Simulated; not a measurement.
# Where PBE misses the lattice constant a: 10 values for a set of III–V compounds

PBE was set against 10 reference values (zinc-blende AlAs, wurtzite AlN, zinc-blende AlP, cubic BN, zinc-blende BP, zinc-blende GaAs, zinc-blende GaP, zinc-blende InAs, zinc-blende InP, zinc-blende InSb), measured values corrected to a static lattice or taken at low temperature (these still hold zero-point motion). Its mean error is +1.42 % and its mean absolute error 1.42 % (median 1.32 %); 0 of 10 lie within 0.5 %, and the value is too high in 10 of 10 cases.

All rows, largest deviation first (by %; values in Å; a dash: no usable value at that level):

| solid | reference | PBE | PBE error (%) | HSE06 | PBE0 | r²SCAN |
|---|---|---|---|---|---|---|
| zinc-blende InSb | 6.468* | 6.635 | +2.58 | 6.546 | 6.538 | 6.556 |
| zinc-blende InAs | 6.047* | 6.186 | +2.31 | 6.108 | 6.101 | 6.109 |
| zinc-blende GaAs | 5.64* | 5.745 | +1.87 | 5.683 | 5.677 | 5.667 |
| zinc-blende InP | 5.858* | 5.959 | +1.73 | 5.901 | 5.895 | 5.907 |
| zinc-blende AlAs | 5.649* | 5.728 | +1.41 | 5.682 | 5.680 | – |
| zinc-blende GaP | 5.439* | 5.506 | +1.23 | 5.465 | 5.460 | 5.451 |
| zinc-blende AlP | 5.451* | 5.508 | +1.04 | 5.476 | 5.473 | – |
| cubic BN | 3.593* | 3.625 | +0.88 | 3.596 | 3.597 | 3.610 |
| wurtzite AlN | 3.111 | 3.130 | +0.60 | 3.105 | 3.105 | 3.107 |
| zinc-blende BP | 4.525* | 4.548 | +0.52 | 4.524 | 4.523 | 4.537 |

A star marks references brought to a static lattice; the others are low-temperature values that still hold zero-point motion, which matters most for light elements.

Spin–orbit coupling is left out, also for the solids with elements from indium on (zinc-blende InAs, zinc-blende InP, zinc-blende InSb); its size isn't shown.

Differences are worked out from unrounded values.

Programs: an electronic-structure code.

Caveats: the gap of the solid is closed in this run (PBE: zinc-blende InAs, zinc-blende InSb). The program's density-functional and Hartree–Fock values are scalar-relativistic unless marked +SOC, with PAW data made under PBE.

Not in this set, of the III–V compounds with a reference value in our tables and a result at some level: 4 for a reference at room or unstated temperature; 1 for a high-temperature or high-pressure phase. These can be a level's best or worst cases. At least 3 more with a reference value are held back for tests. Layered and molecular crystals are counted apart.

References as tabulated in Mejia-Rodriguez and Trickey (2018), arXiv:1807.09216; Goldzak et al. (2022), arXiv:2208.04865; arXiv:1206.3780.
